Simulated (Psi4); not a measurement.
# wB97M-V/def2-SVP run of C2H8Si (dimethylsilane)

What is the energy change on altering one bond length of C2H8Si (dimethylsilane) at wB97M-V/def2-SVP? 

The calculation is run with Psi4 1.11.

1 further run of the same task is left out (set aside as unsound or not needed).

**Measured values to compare with.**

From NIST CCCBDB, for the gas: dipole moment 0.75 D.

The runs below are set against these values where they give the same quantity.

## (1) The molecule

C2H8Si: 11 atoms, total charge 0, spin state singlet. As SMILES, `C[SiH2]C`. Geometry: relaxed at PBE0-D4/def2-TZVP.

Bond lengths: C1–Si2 1.872 Å, Si2–C3 1.872 Å, C1–H4 1.092 Å, C1–H5 1.093 Å, C1–H6 1.093 Å, Si2–H7 1.491 Å, Si2–H8 1.491 Å, C3–H9 1.093 Å, C3–H10 1.092 Å, C3–H11 1.093 Å. Some angles: C1–Si2–C3 111.5°, C1–Si2–H7 109.5°, C1–Si2–H8 109.5°, C3–Si2–H7 109.5°, C3–Si2–H8 109.5°, Si2–C1–H4 111.0°, Si2–C1–H5 110.9°, Si2–C1–H6 110.9°, Si2–C3–H9 110.9°, Si2–C3–H10 111.0°.

## (2) The energy at wB97M-V/def2-SVP

Contents of c2h8si.in:

```
memory 1600 MB

molecule geom {
  C
  Si 1 1.871842
  C 2 1.871933 1 111.46415
  H 1 1.09234 2 111.03443 3 -179.99469
  H 1 1.092952 4 107.9583 2 121.73622
  H 1 1.09287 4 107.96332 5 116.52296
  H 2 1.4913 1 109.49062 4 58.71841
  H 2 1.491244 7 107.33853 3 -118.7562
  H 3 1.092962 2 110.87928 8 178.73457
  H 3 1.092443 9 107.9592 2 121.83466
  H 3 1.092952 10 107.96117 9 -116.52088
  symmetry c1
}

set puream true
set e_convergence 1e-09
set d_convergence 1e-08
set scf_type pk
set dft_radial_points 99
set dft_spherical_points 590

result, w = energy('wb97m-v/def2-SVP', return_wfn=True)
print_variables()
```

The run is started by

```bash
$ psi4 -i c2h8si.in -o c2h8si.out -n 1
```

c2h8si.out (excerpt; [...] marks lines left out):

```text
[...]
  Running in c1 symmetry.
[...]
  Nuclear repulsion =  114.158506180602885
[...]
  Multiplicity = 1
[...]
  Nalpha       = 17
  Nbeta        = 17
[...]
    Number of basis functions: 86
[...]
   @RKS iter   1:  -370.09128264067198   -4.51960e-01   6.97582e-03 DIIS/ADIIS
[...]
   @RKS iter  10:  -370.28780421740879   -7.16227e-12   9.27183e-09 DIIS
[...]
    Orbital Energies [Eh]
    ---------------------
    Doubly Occupied:
       1A    -66.381319     2A    -10.337875     3A    -10.337844
       4A     -5.429516     5A     -3.747208     6A     -3.746948
       7A     -3.746636     8A     -0.821076     9A     -0.791967
      10A     -0.603984    11A     -0.519287    12A     -0.515137
      13A     -0.494717    14A     -0.494089    15A     -0.409258
      16A     -0.408863    17A     -0.406528
[...]
  @RKS Final Energy:  -370.28780421740879
   => Energetics <=
    Nuclear Repulsion Energy =            114.1585061806028847
    One-Electron Energy =                -734.8289497551561453
    Two-Electron Energy =                 275.4759147773979748
    DFT Exchange-Correlation Energy =     -25.2298754321571685
    Empirical Dispersion Energy =           0.0000000000000000
    VV10 Nonlocal Energy =                  0.1366000119036393
    Total Energy =                       -370.2878042174087909
[...]
 Multipole Moments:
 ------------------------------------------------------------------------------------
     Multipole            Electronic (a.u.)      Nuclear  (a.u.)        Total (a.u.)
 ------------------------------------------------------------------------------------
 L = 1.  Multiply by 2.5417464519 to convert [e a0] to [Debye]
 Dipole X            :          0.0001842           -0.0001637            0.0000205
 Dipole Y            :          1.0709578           -1.3227757           -0.2518178
 Dipole Z            :          0.7290260           -0.9008423           -0.1718163
 Magnitude           :                                                    0.3048493
[...]
```

Wall time 2.5 min (1 thread of Intel Xeon 6975P-C (Granite Rapids), shared host); peak memory 1.1 GiB.

## (3) The distorted shape, same level

Contents of c2h8si.inp:

```
memory 1600 MB

molecule m {
  0 1
  C
  Si 1 1.871842
  C 2 1.871933 1 111.46415
  H 1 1.09234 2 111.03443 3 -179.99469
  H 1 1.092952 4 107.9583 2 121.73622
  H 1 1.9672 4 107.96332 5 116.52298
  H 2 1.4913 1 109.49062 4 58.71841
  H 2 1.491244 7 107.33853 3 -118.7562
  H 3 1.092962 2 110.87928 8 178.73457
  H 3 1.092443 9 107.9592 2 121.83466
  H 3 1.092952 10 107.96117 9 -116.52088
  units angstrom
  symmetry c1
}

set {
  basis def2-SVP
  reference rks
  puream true
  e_convergence 1e-09
  d_convergence 1e-08
  scf_type pk
  dft_radial_points 99
  dft_spherical_points 590
}

e_tot, wfn = energy('wb97m-v', return_wfn=True)
```

The run is started by

```bash
$ psi4 -n 1 c2h8si.inp c2h8si.out
```

c2h8si.out (excerpt; [...] marks lines left out):

```text
[...]
  Running in c1 symmetry.
[...]
  Nuclear repulsion =  111.857847263234902
[...]
  Multiplicity = 1
[...]
  Nalpha       = 17
  Nbeta        = 17
[...]
    Number of basis functions: 86
[...]
   @RKS iter   1:  -369.89456233481309   -5.50726e-01   7.41091e-03 ADIIS/DIIS
[...]
   @RKS iter  12:  -370.15923670739022   -2.67164e-12   1.86105e-09 DIIS
[...]
    Orbital Energies [Eh]
    ---------------------
    Doubly Occupied:
       1A    -66.389495     2A    -10.393272     3A    -10.339646
       4A     -5.437512     5A     -3.755139     6A     -3.755007
       7A     -3.754651     8A     -0.818068     9A     -0.783780
      10A     -0.607133    11A     -0.525843    12A     -0.511279
      13A     -0.501497    14A     -0.441276    15A     -0.417085
      16A     -0.411757    17A     -0.367904
[...]
  @RKS Final Energy:  -370.15923670739022
   => Energetics <=
    Nuclear Repulsion Energy =            111.8578472632349019
    One-Electron Energy =                -730.0091081325454070
    Two-Electron Energy =                 272.9560896107731196
    DFT Exchange-Correlation Energy =     -25.1004823454322867
    Empirical Dispersion Energy =           0.0000000000000000
    VV10 Nonlocal Energy =                  0.1364168965794017
    Total Energy =                       -370.1592367073902210
[...]
 Multipole Moments:
 ------------------------------------------------------------------------------------
     Multipole            Electronic (a.u.)      Nuclear  (a.u.)        Total (a.u.)
 ------------------------------------------------------------------------------------
 L = 1.  Multiply by 2.5417464519 to convert [e a0] to [Debye]
 Dipole X            :         -0.8390294            0.5735899           -0.2654395
 Dipole Y            :          1.5547546           -1.6543951           -0.0996405
 Dipole Z            :          1.1668514           -1.1536181            0.0132333
 Magnitude           :                                                    0.2838335
[...]
```

It took 2.9 min on 1 thread of Intel Xeon 6975P-C (Granite Rapids), shared host; peak memory 1.1 GiB.

## (4) Results

At wB97M-V/def2-SVP:

| quantity | value |
| --- | --- |
| first shape: total energy | -370.28780 Eh |
| first shape: dipole moment | 0.77 D |
| first shape: HOMO energy | -11.06 eV |
| first shape: LUMO energy | 3.27 eV |
| first shape: HOMO–LUMO gap | 14.33 eV |
| distorted shape: total energy | -370.15924 Eh |
| distorted shape: dipole moment | 0.72 D |
| distorted shape: HOMO energy | -10.01 eV |
| distorted shape: LUMO energy | 0.15 eV |
| distorted shape: HOMO–LUMO gap | 10.17 eV |
| energy change with the C1–H6 bond stretched from 1.093 to 1.967 Å | 3.499 eV |

**Reading.** With the C1–H6 bond stretched from 1.093 to 1.967 Å the energy rises by 3.50 eV (338 kJ/mol). The first shape isn't relaxed at this level, so the change isn't measured from a minimum. A restricted reference can't describe the breaking bond well at this length. The measured dipole moment is 0.75 D (NIST CCCBDB); the computed value is 0.02 D (3 %) too high.
